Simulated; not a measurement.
# AlH2O (doublet): correlated methods under varied settings

Aim: run AlH2O (doublet) at one geometry under a spread of methods and options, and see what each costs and gives.

Method: the settings change from run to run; program: unnamed code, Gaussian basis.

37 further runs of the same task are left out: 16 for a known fault of the program, 10 that didn't finish, 11 set aside as unsound or not needed.

## Step 1: What is computed

The geometry is a PBE0/def2-TZVP stationary point (not a proven minimum) of the parent state, kept for this charge and spin.

4 atoms, charge 0, spin multiplicity 2.

Atoms are counted from 1 here; the program's logs count them from 0.

Bond lengths: Al1–O2 1.747 Å, Al1–H3 1.777 Å, Al1–H4 1.777 Å. Angles: O2–Al1–H3 65.9°, O2–Al1–H4 65.9°, H3–Al1–H4 131.8°.

As a file:

```
Al    0.00000    0.00000    0.65353
O     0.00000    0.00000   -1.09301
H     0.00000   -1.62210   -0.07230
H     0.00000    1.62210   -0.07230
```

## Step 2: BCCD on UHF/6-31++G**

in.yaml

```yaml
crystal:
  periodic: [false, false, false]
  atoms:
    - {symbol: Al, position_ang: [0.000000, 0.000000, 0.653528]}
    - {symbol: O, position_ang: [0.000000, 0.000000, -1.093006]}
    - {symbol: H, position_ang: [0.000000, -1.622098, -0.072304]}
    - {symbol: H, position_ang: [0.000000, 1.622098, -0.072304]}
basis:
  gaussian: {orbitals: "6-31++G**", fitting: {mean_field: def2-universal-jkfit}}
magnetization: {spin_polarized: true, initial_magnetization: 1}
correlation: {method: bccd, electrons: outside_noble_gas}
accuracy: high
output: {forces: true}
```

Run with:

```
$ dft run in.yaml --threads 1 --pin off --events-out ev --progress --plain --max-ram 2393MiB
```

The program printed, cut to the lines that bear on the results:

```text
Functional definition: HF
  name "HF"
  cite "Fock, Z. Phys. 61, 126 (1930) doi:10.1007/BF01340294"
  parent pbe
[...]
241 factors; integrals over basis functions are off by at most 3.9e-1 eV
[...]
mean field -8646.96968753 eV, -317.7702748901 hartree, gradient 3.1e-8 eV, S^2 1.131943; 25 other end points of the search recorded, 0 dependent functions left out
determinant -8646.96968753 eV, -317.7702748901 hartree, with singles and doubles -8654.03139650 eV, -318.0297879081 hartree
determinant -8646.93455862 eV, -317.7689839265 hartree, with singles and doubles -8654.11013528 eV, -318.0326815049 hartree
determinant -8645.98079708 eV, -317.7339338366 hartree, with singles and doubles -8652.75273587 eV, -317.9827979968 hartree
determinant -8645.93273161 eV, -317.7321674629 hartree, with singles and doubles -8652.79401714 eV, -317.9843150553 hartree
determinant -8645.83683174 eV, -317.7286432079 hartree, with singles and doubles -8652.11631440 eV, -317.9594099392 hartree
determinant -8645.35491810 eV, -317.7109332082 hartree, with singles and doubles -8652.29670484 eV, -317.9660391655 hartree
determinant -8645.29349731 eV, -317.7086760359 hartree, with singles and doubles -8651.27627267 eV, -317.9285389751 hartree
determinant -8645.28933011 eV, -317.7085228941 hartree, with singles and doubles -8651.33950593 eV, -317.9308627542 hartree
determinant -8645.14880170 eV, -317.7033585701 hartree, with singles and doubles -8651.43540063 eV, -317.9343868196 hartree
determinant -8644.72431271 eV, -317.6877588873 hartree, with singles and doubles -8651.60884841 eV, -317.9407609079 hartree
determinant -8644.47874849 eV, -317.6787345687 hartree, with singles and doubles -8650.83510087 eV, -317.9123262102 hartree
determinant -8643.71953568 eV, -317.6508340128 hartree, with singles and doubles -8649.50068096 eV, -317.8632871832 hartree
determinant -8646.96968753 eV, -317.7702748901 hartree, with singles and doubles -8654.06822557 eV, -318.0311413517 hartree
determinant -8646.93455862 eV, -317.7689839265 hartree, with singles and doubles -8654.11063760 eV, -318.0326999650 hartree
6 core orbitals not correlated: weight in the atoms' cores, before any rotation towards them, 1.000 or more for the frozen orbitals, at most 0.000 for the correlated occupied ones
reference -8646.93455862 eV, -317.7689839265 hartree; 6, 5 occupied and 42, 43 virtual orbitals, 241 factors
second order -6.11317497 eV of doubles, -0.00000000 eV of singles
cycle   1  -7.11528929 eV  change    6.1e-2 eV  update   3.2e-2
[...]
cycle  35  -7.10576441 eV  change  -2.6e-10 eV  update  9.9e-10
[...]
Total energy: -8654.04032303 eV, -318.0301159523 hartree
Atom 0 at     0.000000     0.000000     0.653528 Å, force    -0.000000     0.000000    -2.742169 eV/Å
Atom 1 at     0.000000     0.000000    -1.093006 Å, force     0.000000    -0.000000    -0.621142 eV/Å
Atom 2 at     0.000000    -1.622098    -0.072304 Å, force    -0.000000     0.499850     1.681656 eV/Å
Atom 3 at     0.000000     1.622098    -0.072304 Å, force     0.000000    -0.499850     1.681656 eV/Å
Dipole moment:     0.000000    -0.000000     0.934557 e Å
```

It took 19 s on 1 thread of Arm Neoverse V2, shared host.

From the report: ⟨S²⟩ of the determinant 1.052 (pure doublet: 0.75); correlation -7.1058 eV; largest double amplitude 0.11.

## Step 3: BCCD on UHF/STO-3G

Changes to in.yaml since step 2:

```diff
@@ -8,6 +8,4 @@
 basis:
-  gaussian: {orbitals: "6-31++G**", fitting: {mean_field: def2-universal-jkfit}}
+  gaussian: {orbitals: STO-3G}
 magnetization: {spin_polarized: true, initial_magnetization: 1}
-correlation: {method: bccd, electrons: outside_noble_gas}
-accuracy: high
-output: {forces: true}
+correlation: {method: bccd, electrons: all}
```

The command is unchanged.

The program printed, cut to the lines that bear on the results:

```text
Functional definition: HF
  name "HF"
  cite "Fock, Z. Phys. 61, 126 (1930) doi:10.1007/BF01340294"
  parent pbe
[...]
193 factors; integrals over basis functions are off by at most 2.4e-5 eV
[...]
mean field -8538.45937526 eV, -313.7825944652 hartree, gradient 2.5e-6 eV, S^2 1.478897; 22 other end points of the search recorded, 0 dependent functions left out
determinant -8538.45937526 eV, -313.7825944652 hartree, with singles and doubles -8541.30135299 eV, -313.8870352205 hartree
determinant -8537.96241330 eV, -313.7643314500 hartree, with singles and doubles -8541.20278931 eV, -313.8834130718 hartree
determinant -8537.72204362 eV, -313.7554980271 hartree, with singles and doubles -8539.52284994 eV, -313.8216764389 hartree
determinant -8537.55732234 eV, -313.7494446317 hartree, with singles and doubles -8540.15322153 eV, -313.8448421676 hartree
[...]
determinant -8535.69225907 eV, -313.6809048208 hartree, with singles and doubles -8537.57830615 eV, -313.7502157724 hartree
determinant -8535.09533740 eV, -313.6589683540 hartree, with singles and doubles -8538.36063650 eV, -313.7789658826 hartree
determinant -8538.45937526 eV, -313.7825944652 hartree, with singles and doubles -8541.38283849 eV, -313.8900297574 hartree
determinant -8537.96241330 eV, -313.7643314500 hartree, with singles and doubles -8541.31383970 eV, -313.8874940984 hartree
reference -8538.45937526 eV, -313.7825944652 hartree; 12, 11 occupied and 4, 5 virtual orbitals, 193 factors
second order -1.60047738 eV of doubles, -0.00000000 eV of singles
cycle   1  -2.95993683 eV  change   -3.6e-2 eV  update   6.3e-2
[...]
cycle  17  -2.85413193 eV  change    3.9e-6 eV  update   2.6e-5
WARN: the results are in doubt because among natural orbitals full CI differs from the method by -0.164 eV
Total energy: -8541.31350719 eV, -313.8874818789 hartree
In doubt: among natural orbitals full CI differs from the method by -0.164 eV
```

It took 2 s on 1 thread of Arm Neoverse V2, shared host.

From the report: ⟨S²⟩ of the determinant 1.479 (pure doublet: 0.75); correlation -2.8541 eV; largest double amplitude 0.18. The determinant is far from a pure spin state, so its energy mixes those of several spin states (harmless only where they are near-degenerate, as at dissociation). Mind the lines of doubt at the end of the log.

## Step 4: BCCD/def2-SVP

Changes to in.yaml since step 3:

```diff
@@ -8,4 +8,6 @@
 basis:
-  gaussian: {orbitals: STO-3G}
+  gaussian: {orbitals: def2-SVP, fitting: {mean_field: def2-universal-jkfit}}
 magnetization: {spin_polarized: true, initial_magnetization: 1}
-correlation: {method: bccd, electrons: all}
+hamiltonian: {xc: {name: PBE}}
+correlation: {method: bccd, electrons: valence}
+output: {forces: true}
```

Same command.

The program printed, cut to the lines that bear on the results:

```text
Functional definition: PBE
  name "PBE"
  cite "Perdew, Burke & Ernzerhof, Phys. Rev. Lett. 77, 3865 (1996) doi:10.1103/PhysRevLett.77.3865"
  parent pbe
[...]
241 factors; integrals over basis functions are off by at most 4.3e-1 eV
[...]
mean field -8662.46309102 eV, -318.3396469667 hartree, gradient 2.5e-6 eV, S^2 0.790828; 12 other end points of the search recorded, 0 dependent functions left out
6 core orbitals not correlated: weight in the atoms' cores, before any rotation towards them, 1.000 or more for the frozen orbitals, at most 0.000 for the correlated occupied ones
reference -8642.03384498 eV, -317.5888860221 hartree; 6, 5 occupied and 30, 31 virtual orbitals, 241 factors
second order -7.68783666 eV of doubles, -0.63373847 eV of singles
cycle   1  -7.64644600 eV  change    6.7e-1 eV  update   1.6e-1
[...]
cycle  21  -8.28726455 eV  change   -1.1e-7 eV  update   4.3e-7
[...]
Total energy: -8650.32110953 eV, -317.8934373769 hartree
Atom 0 at     0.000000     0.000000     0.653528 Å, force    -0.000000     0.000000    -3.129579 eV/Å
Atom 1 at     0.000000     0.000000    -1.093006 Å, force    -0.000000     0.000000    -0.392243 eV/Å
Atom 2 at     0.000000    -1.622098    -0.072304 Å, force    -0.000000     0.475922     1.760911 eV/Å
Atom 3 at     0.000000     1.622098    -0.072304 Å, force    -0.000000    -0.475922     1.760911 eV/Å
Dipole moment:    -0.000000    -0.000000     0.827782 e Å
```

Wall time 9 s (1 thread of Arm Neoverse V2, shared host).

From the report: ⟨S²⟩ of the determinant 0.791 (pure doublet: 0.75); correlation -8.2873 eV; largest double amplitude 0.12.

## Step 5: CCSD on ROHF/cc-pVDZ

in.yaml

```yaml
crystal:
  periodic: [false, false, false]
  atoms:
    - {symbol: Al, position_ang: [0.000000, 0.000000, 0.653528]}
    - {symbol: O, position_ang: [0.000000, 0.000000, -1.093006]}
    - {symbol: H, position_ang: [0.000000, -1.622098, -0.072304]}
    - {symbol: H, position_ang: [0.000000, 1.622098, -0.072304]}
basis:
  gaussian: {orbitals: cc-pVDZ}
magnetization: {spin_polarized: false, initial_magnetization: 1}
correlation: {method: ccsd, electrons: outside_noble_gas}
```

Same command.

The program printed, cut to the lines that bear on the results:

```text
Functional definition: HF
  name "HF"
  cite "Fock, Z. Phys. 61, 126 (1930) doi:10.1007/BF01340294"
  parent pbe
[...]
393 factors; integrals over basis functions are off by at most 1.1e-3 eV
[...]
mean field -8646.96736144 eV, -317.7701894079 hartree, gradient 1.1e-6 eV, S^2 0.750000; 9 other end points of the search recorded, 0 dependent functions left out
[...]
determinant -8646.96736144 eV, -317.7701894079 hartree, with singles and doubles -8654.41342432 eV, -318.0438271715 hartree
determinant -8645.45725363 eV, -317.7146939696 hartree, with singles and doubles -8652.54360053 eV, -317.9751124147 hartree
determinant -8645.22703648 eV, -317.7062336452 hartree, with singles and doubles -8653.21815987 eV, -317.9999020134 hartree
determinant -8645.01826977 eV, -317.6985616104 hartree, with singles and doubles -8652.38799079 eV, -317.9693938622 hartree
6 core orbitals not correlated: weight in the atoms' cores, before any rotation towards them, 1.000 or more for the frozen orbitals, at most 0.000 for the correlated occupied ones
reference -8646.96736144 eV, -317.7701894079 hartree; 6, 5 occupied and 30, 31 virtual orbitals, 393 factors
second order -6.36205921 eV of doubles, -0.09352812 eV of singles
cycle   1  -7.44757620 eV  change   -1.5e-3 eV  update   4.1e-3
[...]
cycle  12  -7.45506958 eV  change   -4.8e-6 eV  update   7.2e-6
Total energy: -8654.42243102 eV, -318.0441581617 hartree
```

Run time: 3.5 s. Hardware: 1 thread of Arm Neoverse V2, shared host.

From the report: correlation -7.4551 eV; T1 0.047; largest double amplitude 0.12.

## Step 6: CCSD(T)/def2-SVPD

Changes to in.yaml since step 5:

```diff
@@ -8,4 +8,6 @@
 basis:
-  gaussian: {orbitals: cc-pVDZ}
+  gaussian: {orbitals: def2-SVPD}
 magnetization: {spin_polarized: false, initial_magnetization: 1}
-correlation: {method: ccsd, electrons: outside_noble_gas}
+hamiltonian: {xc: {name: PBE0}}
+correlation: {method: ccsd_t, electrons: valence}
+output: {forces: true}
```

Launched as before.

The program printed, cut to the lines that bear on the results:

```text
Functional definition: PBE0
  name "PBE0"
  cite "Adamo & Barone, J. Chem. Phys. 110, 6158 (1999) doi:10.1063/1.478522"
  cite "Perdew, Burke & Ernzerhof, Phys. Rev. Lett. 77, 3865 (1996) doi:10.1103/PhysRevLett.77.3865"
  parent pbe
[...]
591 factors; integrals over basis functions are off by at most 1.0e-3 eV
[...]
mean field -8663.03152966 eV, -318.3605367014 hartree, gradient 2.5e-6 eV, S^2 0.750000; 0 other end points of the search recorded, 0 dependent functions left out
[...]
6 core orbitals not correlated: weight in the atoms' cores, before any rotation towards them, 1.000 or more for the frozen orbitals, at most 0.000 for the correlated occupied ones
reference -8642.73293727 eV, -317.6145771899 hartree; 6, 5 occupied and 51, 52 virtual orbitals, 591 factors
second order -7.77544026 eV of doubles, -0.43685048 eV of singles
cycle   1  -7.80515473 eV  change    4.1e-1 eV  update   1.4e-1
[...]
cycle  20  -8.38189892 eV  change   -4.4e-7 eV  update   5.5e-7
perturbative correction -0.39235205 eV, -0.0144186719 hartree
[...]
Total energy: -8651.50718824 eV, -317.9370249657 hartree
Atom 0 at     0.000000     0.000000     0.653528 Å, force    -0.000000    -0.000000    -2.220100 eV/Å
Atom 1 at     0.000000     0.000000    -1.093006 Å, force    -0.000000    -0.000000    -0.759043 eV/Å
Atom 2 at     0.000000    -1.622098    -0.072304 Å, force     0.000000     0.508400     1.489572 eV/Å
Atom 3 at     0.000000     1.622098    -0.072304 Å, force     0.000000    -0.508400     1.489572 eV/Å
Dipole moment:     0.000000     0.000000     0.890049 e Å
```

Run time: 15 s. Hardware: 1 thread of Arm Neoverse V2, shared host; peak memory 0.29 GiB.

From the report: correlation -8.7743 eV; T1 0.023; largest double amplitude 0.11. The orbitals are Kohn-Sham ones, so correlation energy and T1 don't compare with those on Hartree-Fock orbitals.

## Step 7: The runs in one table

 † marks a result that the program doubts.

```tsv
level	correlated	functions	energy (eV)	time
BCCD on UHF/6-31++G**	outside noble gas	54	-8654.0403	19 s
BCCD on UHF/STO-3G †	all	16	-8541.3135	2 s
BCCD/def2-SVP (on PBE orbitals)	valence	42	-8650.3211	9 s
CCSD on ROHF/cc-pVDZ	outside noble gas	42	-8654.4224	3.5 s
CCSD(T)/def2-SVPD (on PBE0 orbitals)	valence	63	-8651.5072	15 s
```

## Step 8: What came out

```
quantity                        value
    runs                            5
quickest    BCCD on UHF/STO-3G †, 2 s
 slowest  BCCD on UHF/6-31++G**, 19 s
```

**Reading.** Total energies in different bases, with other cores or another treatment of relativity can't be set against each other. BCCD on UHF/6-31++G** took 9 times as long as BCCD on UHF/STO-3G †; the jobs differ in more than the method.
